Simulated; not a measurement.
NbC (rock salt, space group No. 225), plane-wave PAW r²SCAN, all energies at zero smearing, with the estimated change up to a 700 eV cutoff added, with one set of potentials and settings (totals compare only within such a set). Cell of 2 atoms (1 Nb, 1 C): -4816.577 eV.

```csv
element,reference phase,E (eV/atom)
Nb,"Im-3m, 1 atoms in the cell",-4563.6321
C,"P6_3/mmc, 4 atoms in the cell",-251.6711
```

Formation energy per atom, worked out: (-4816.577 − 1×(-4563.6321) − 1×(-251.6711))/2 = -0.637 eV/atom (-61 kJ per mol of atoms), at 0 K, without zero-point energy or fitted corrections.

Measured, for comparison: ΔH_f (eV/atom) -0.73 [room temperature; 298 K; as given in Amanda Wang, Ryan Kingsbury, Matthew McDermott et al., Scientific Reports (2021), doi:10.1038/s41598-021-94550-5] against -0.64. The calculation is for a static lattice.

Space group Fm-3m (rock salt). The cell was relaxed with r²SCAN under the symmetry of its start; of distortions, only those at the zone centre were tested. The run is not spin-polarised. The references are the lowest solids computed at this level, not always the standard phases.

Potentials: the later of the program's two PAW sets.
